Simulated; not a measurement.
# Computed properties of Sn

Sn:
```
CELL_PARAMETERS angstrom
     -2.90276     2.90276     1.55313
      2.90276    -2.90276     1.55313
      2.90276     2.90276    -1.55313
ATOMIC_POSITIONS crystal
  Sn 0.75000 0.25000 0.50000
  Sn 0.00000 0.00000 0.00000
```

Space group I4_1/amd (No. 141), β-Sn type; conventional cell a = 5.8055 Å, b = 5.8055 Å, c = 3.1063 Å, α = 90.00°, β = 90.00°, γ = 90.00°.

Method: LDA (plane waves, PAW). The cell and atoms are relaxed at this level. Other levels are named where they apply.

### Cell and energy

```yaml
volume_per_atom: 26.17 Å³
density: 7.53 g/cm³
```

### Electronic structure

```yaml
electronic_character: metallic (no gap)
Density of states at the Fermi level: 0.46 states/eV per atom (mean over ±0.08 eV)
```

### Mechanics

```yaml
Bulk modulus (Birch–Murnaghan fit): 60.0 GPa
Pressure derivative B′: 4.8
Elastic constants (relaxed ions, GPa): C11 = 83.4, C12 = 60.3, C13 = 33.7, C33 = 115, C44 = 24.7, C66 = 25.2
mechanical_stability: stable (all eigenvalues of C positive)
hill_bulk_and_shear_moduli: 59.6 and 23.3 GPa
Young's modulus: 62.0 GPa
Poisson's ratio: 0.33
debye_temperature_from_the_elastic_constants: 198 K
```

### Phonons

```yaml
highest_zone_centre_frequency: 133 cm⁻¹
zone_centre_stability: no imaginary mode at Γ
```

Measured values beside these (the calculation is for a static lattice, so differences also hold thermal and zero-point effects unless the basis says static lattice):

```tsv
quantity	measured	LDA	basis and source
B₀ (GPa)	57.0	60.0	temperature not stated; as given in Tao Chen, Fengbo Yuan, Jianchuan Liu et al., Physical Review Materials (2023), arXiv:2209.05059
C11 (GPa)	75.3	83.4	temperature not stated; as given in Daniel N. Blaschke, Journal of Physics and Chemistry of Solids (2018), arXiv:1804.01586
C12 (GPa)	61.6	60.3	temperature not stated; as given in Daniel N. Blaschke, Journal of Physics and Chemistry of Solids (2018), arXiv:1804.01586
C13 (GPa)	44.0	33.7	temperature not stated; as given in Daniel N. Blaschke, Journal of Physics and Chemistry of Solids (2018), arXiv:1804.01586
C33 (GPa)	95.5	115	temperature not stated; as given in Daniel N. Blaschke, Journal of Physics and Chemistry of Solids (2018), arXiv:1804.01586
C44 (GPa)	21.9	24.7	temperature not stated; as given in Daniel N. Blaschke, Journal of Physics and Chemistry of Solids (2018), arXiv:1804.01586
```

The cell was relaxed with LDA under the symmetry of its start. As this level gives no gap, shear constants depend on the k-mesh and smearing (Fermi–Dirac, 0.1 eV here). As this level gives no gap, phonon frequencies hold no LO–TO term and depend on the k-mesh and smearing (Fermi–Dirac, 0.1 eV here). Axis ratios of metals converge slowly with the k-mesh, so a and c are less sure than the volume. On the denser mesh and wider smearing of the elastic run this cell carries a stress of 0.5 GPa. Spin–orbit coupling is left out wherever it is not named.

Potentials: the earlier of the program's two PAW sets. The files were generated under PBE; for other functionals the program regenerates the frozen cores, and for LDA and PBEsol the local potential too.
